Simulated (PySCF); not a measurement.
Level of theory: TPSSh-D3(BJ)/def2-TZVP // CAM-B3LYP-D3(BJ)/def2-TZVP (PySCF).

```python
import json, numpy as np
from pyscf import gto, dft
from fastk import lowrank_exchange
atoms = """
C     -0.462905     0.005861     0.028521
C      0.967181    -0.450128     0.069834
O      1.940167     0.157940    -0.174622
H     -1.012956    -0.634375    -0.659988
H     -0.899659    -0.129556     1.017222
H     -0.531829     1.050259    -0.280968
"""
def scf(charge, spin, dm0=None):
    mol = gto.M(atom=atoms, basis='def2-tzvp', ecp={}, charge=charge, spin=spin, verbose=4, max_memory=5040)
    mf = dft.KS(mol, xc='tpssh').density_fit(auxbasis="def2-universal-jkfit")
    mf.disp = 'd3bj'
    mf.grids.level = 3
    mf.conv_tol = 1e-8
    mf.max_cycle = 60
    mf.kernel(dm0)
    if not mf.converged:
        mf = mf.newton().run(mf.mo_coeff, mf.mo_occ).undo_soscf()
    return mf
mf = scf(0, 1)
lowrank_exchange(mf)  # same exchange matrices as the stock routine, built faster for response steps
mo, _, stable, _ = mf.stability(return_status=True)
if not stable:
    mf.kernel(mf.make_rdm1(mo, mf.mo_occ))
e, occ = np.ravel(mf.mo_energy), np.ravel(mf.mo_occ)
ev = 27.211386245988
occupied, empty = np.sort(e[occ > 0]) * ev, np.sort(e[occ == 0]) * ev
print("highest occupied levels (eV):", np.round(occupied[-6:], 3))
print("lowest empty levels (eV):", np.round(empty[:6], 3))
res = dict(converged=bool(mf.converged), energy=mf.e_tot, dispersion=float(mf.get_dispersion()) if mf.do_disp() else 0.0, nlc=bool(mf.do_nlc()), nao=mf.mol.nao, cycles=mf.cycles,
           occupied=occupied[-8:].tolist(), empty=empty[:8].tolist(), dipole=mf.dip_moment().tolist(), s2=float(mf.spin_square()[0]),
           mulliken=mf.mulliken_pop(verbose=3)[1].tolist(), meta_lowdin=mf.mulliken_meta(verbose=3)[1].tolist())
res["spin_pop"] = mf.mulliken_spin_pop(verbose=3)[1].tolist()
json.dump(res, open("result.json", "w"))
```

Output (fastk is a local helper that only speeds up exchange builds; the second block of atomic charges is the meta-Löwdin one):

```
nuclear repulsion = 63.3015319779741
number of shells = 45
number of NR pGTOs = 162
number of NR cGTOs = 111
basis = def2-tzvp
ecp = {}

******** <class 'pyscf.df.df_jk.DFUKS'> ********
method = DFUKS
initial guess = minao
damping factor = 0
level_shift factor = 0
DIIS = <class 'pyscf.scf.diis.CDIIS'>
diis_start_cycle = 1
diis_space = 8
diis_damp = 0
SCF conv_tol = 1e-08
SCF conv_tol_grad = None
SCF max_cycles = 60
direct_scf = False
number electrons alpha = 12  beta = 11
XC library pyscf.dft.libxc version 7.1.2
    S. Lehtola, C. Steigemann, M. J. T. Oliveira, and M. A. L. Marques,  SoftwareX 7, 1–5 (2018)
XC functionals = tpssh
    V. N. Staroverov, G. E. Scuseria, J. Tao, and J. P. Perdew,  J. Chem. Phys. 119, 12129 (2003)
radial grids:
    Treutler-Ahlrichs [JCP 102, 346 (1995); DOI:10.1063/1.469408] (M4) radial grids

becke partition: Becke, JCP 88, 2547 (1988); DOI:10.1063/1.454033
grids dens level: 3
symmetrized grids: False
small_rho_cutoff = 0
tot grids = 71744
******** <class 'pyscf.df.df.DF'> ********
auxbasis = def2-universal-jkfit
Calc dispersion correction with DFTD3.
Parameters: xc=tpssh, version=d3bj, atm=False
init E= -153.46551364277
  alpha nocc = 12  HOMO = -0.174055323038218  LUMO = -0.0868702014635794
  beta  nocc = 11  HOMO = -0.422773657857121  LUMO = -0.174055323038221

WARN: HOMO -0.174055323038218 >= LUMO -0.174055323038221

cycle= 1 E= -153.155756903058  delta_E= 0.31  |g|= 0.505  |ddm|= 1.52
  alpha nocc = 12  HOMO = -0.0904599301619236  LUMO = 0.0334537083694057
  beta  nocc = 11  HOMO = -0.251418333681929  LUMO = -0.0266009379771432
  HOMO = -0.0904599301619  LUMO = -0.0266009379771  gap/eV = 1.73769
cycle= 2 E= -152.580784239655  delta_E= 0.575  |g|= 1.29  |ddm|= 2.88
  alpha nocc = 12  HOMO = -0.163864978665888  LUMO = -0.0125180341234525
  beta  nocc = 11  HOMO = -0.332965984489668  LUMO = -0.0626669120383312
  HOMO = -0.163864978666  LUMO = -0.0626669120383  gap/eV = 2.75374
cycle= 3 E= -153.24483773525  delta_E= -0.664  |g|= 0.125  |ddm|= 2.46
  alpha nocc = 12  HOMO = -0.186876388640091  LUMO = -0.0290302410365548
  beta  nocc = 11  HOMO = -0.346078379392537  LUMO = -0.0799885652380325
  HOMO = -0.18687638864  LUMO = -0.079988565238  gap/eV = 2.90857
cycle= 4 E= -153.251734551775  delta_E= -0.0069  |g|= 0.044  |ddm|= 0.206
  alpha nocc = 12  HOMO = -0.184797732635698  LUMO = -0.0252704001393482
  beta  nocc = 11  HOMO = -0.342337668718837  LUMO = -0.0744925287825566
  HOMO = -0.184797732636  LUMO = -0.0744925287826  gap/eV = 3.00156
cycle= 5 E= -153.252634459913  delta_E= -0.0009  |g|= 0.00865  |ddm|= 0.0325
  alpha nocc = 12  HOMO = -0.182719401296602  LUMO = -0.0229065181499806
  beta  nocc = 11  HOMO = -0.340561827734195  LUMO = -0.0717324696772295
  HOMO = -0.182719401297  LUMO = -0.0717324696772  gap/eV = 3.02011
cycle= 6 E= -153.252669742674  delta_E= -3.53e-05  |g|= 0.00267  |ddm|= 0.017
  alpha nocc = 12  HOMO = -0.183465876239328  LUMO = -0.0235331345035235
  beta  nocc = 11  HOMO = -0.341187386185002  LUMO = -0.0721008263166389
  HOMO = -0.183465876239  LUMO = -0.0721008263166  gap/eV = 3.03040
cycle= 7 E= -153.252673419679  delta_E= -3.68e-06  |g|= 0.00065  |ddm|= 0.00883
  alpha nocc = 12  HOMO = -0.183440180370916  LUMO = -0.0233978112238731
  beta  nocc = 11  HOMO = -0.341054336432091  LUMO = -0.0719421584511366
  HOMO = -0.183440180371  LUMO = -0.0719421584511  gap/eV = 3.03402
cycle= 8 E= -153.252673671293  delta_E= -2.52e-07  |g|= 0.000223  |ddm|= 0.000832
  alpha nocc = 12  HOMO = -0.183465950588644  LUMO = -0.0234044320622822
  beta  nocc = 11  HOMO = -0.341059182444482  LUMO = -0.0719407500290252
  HOMO = -0.183465950589  LUMO = -0.071940750029  gap/eV = 3.03476
cycle= 9 E= -153.252673706353  delta_E= -3.51e-08  |g|= 7.1e-05  |ddm|= 0.000318
  alpha nocc = 12  HOMO = -0.183462038636769  LUMO = -0.0233915507258544
  beta  nocc = 11  HOMO = -0.341051888710847  LUMO = -0.0719304545140496
  HOMO = -0.183462038637  LUMO = -0.071930454514  gap/eV = 3.03493
cycle= 10 E= -153.252673713437  delta_E= -7.08e-09  |g|= 1.96e-05  |ddm|= 0.000156
  alpha nocc = 12  HOMO = -0.183463518890882  LUMO = -0.0233915984318891
  beta  nocc = 11  HOMO = -0.341056717890432  LUMO = -0.07193163451252
  HOMO = -0.183463518891  LUMO = -0.0719316345125  gap/eV = 3.03494
Extra cycle  E= -153.252673713906  delta_E= -4.69e-10  |g|= 2.47e-05  |ddm|= 3.27e-05
converged SCF energy = -153.252673713906  <S^2> = 0.75348842  2S+1 = 2.0034854
uhf_internal: lowest eigs of H = [0.17057657 0.3598631  0.41390033]
<class 'pyscf.df.df_jk.DFUKS'> wavefunction is stable in the internal stability analysis
highest occupied levels (eV): [-11.737 -10.349 -10.247 -10.236  -9.281  -4.992]
lowest empty levels (eV): [-1.957 -1.132 -0.637  1.19   1.327  2.631]
Calc dispersion correction with DFTD3.
Parameters: xc=tpssh, version=d3bj, atm=False
Dipole moment(X, Y, Z, Debye): -2.48095,  0.11752,  0.12902
 ** Mulliken atomic charges   ( Nelec_alpha | Nelec_beta ) **
charge of  0C =     -0.23857  (     3.13849      3.10008 )
charge of  1C =     -0.00364  (     3.33114      2.67250 )
charge of  2O =     -0.15465  (     4.19574      3.95891 )
charge of  3H =      0.13904  (     0.43148      0.42948 )
charge of  4H =      0.13906  (     0.43147      0.42947 )
charge of  5H =      0.11876  (     0.47168      0.40957 )
 ** Mulliken pop alpha/beta on meta-lowdin orthogonal AOs **
 ** Mulliken atomic charges   ( Nelec_alpha | Nelec_beta ) **
charge of  0C =     -0.35671  (     3.22596      3.13075 )
charge of  1C =      0.21631  (     3.20328      2.58040 )
charge of  2O =     -0.27663  (     4.26380      4.01283 )
charge of  3H =      0.14663  (     0.42418      0.42919 )
charge of  4H =      0.14673  (     0.42414      0.42913 )
charge of  5H =      0.12367  (     0.45864      0.41769 )
 ** Mulliken Spin Density (per atom)  **
spin density of  0 C =      0.03841
spin density of  1 C =      0.65865
spin density of  2 O =      0.23683
spin density of  3 H =      0.00200
spin density of  4 H =      0.00200
spin density of  5 H =      0.06211
```

Cost: very roughly 110 core-seconds.
